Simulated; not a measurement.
Formation enthalpy of some layered and molecular crystals

Method: rVV10 (PAW; the unnamed code). References are measured values at room or unstated temperature, uncorrected unless marked, so that the deviations hold thermal and zero-point effects besides the level's error. The table is a random draw of 8 from 9 solids with such references.

Values in eV/atom.

```csv
solid,reference,rVV10,deviation (eV/atom)
1T (CdI2-type) SnSe₂,-0.43,-0.312,+0.118
1T (CdI2-type) TiS₂,-1.41,-1.351,+0.059
litharge PbO,-1.137,-1.232,-0.095
1T (CdI2-type) MgI₂,-1.268,-1.053,+0.215
1T (CdI2-type) PbI₂,-0.606,-0.639,-0.033
1T (CdI2-type) SnS₂,-0.53,-0.412,+0.118
1T (CdI2-type) ZrS₂,-1.96,-1.610,+0.350
tetradymite Bi₂Se₃,-0.291,-0.385,-0.094
```

Over these 8 solids the mean deviation is +0.080 eV/atom, the mean absolute deviation 0.135 eV/atom (median 0.106 eV/atom), and the worst case 1T (CdI2-type) ZrS2 at +0.350 eV/atom; the value is above the reference in 5 of 8 cases. Over all 9, from unrounded values, the mean deviation is +0.063 eV/atom and the mean absolute deviation 0.128 eV/atom (median 0.095 eV/atom).

Spin–orbit coupling is left out, also for the solids with elements from indium on (1T (CdI2-type) SnSe2, litharge PbO, 1T (CdI2-type) MgI2, 1T (CdI2-type) PbI2, 1T (CdI2-type) SnS2, tetradymite Bi2Se3); its size isn't shown.

Formation is from the elements' reference phases, gases as molecules.

Differences are worked out from the printed values.

The solid named is at each level's own relaxed cell; a reference phase can be a single point on another level's cell. The unnamed code's density-functional and Hartree–Fock values are scalar-relativistic unless marked +SOC, with PAW data made under PBE.

Not in this set, of the layered and molecular crystals with a reference value in our tables and a result at some level: 12 for no value at rVV10 (not run, a failed fit, an unstable or unbound cell, or a value held back for tests); 3 for a run that failed a test (rVV10); 2 for a reference of another kind, counted apart; 1 for a doubt noted on the run at rVV10; 1 for sources at odds. These can be a level's best or worst cases. At least 3 more with a reference value are held back for tests. Solids without a released value at any level aren't counted. Sums of energies from LAMMPS, tight-binding programs and other DFT programs aren't taken.

References as tabulated in Zhang et al. (2018), doi:10.1038/s41524-018-0065-z; Wang et al. (2021), doi:10.1038/s41598-021-94550-5; Friedrich et al. (2018), arXiv:1811.08952; NASA TM-4513.
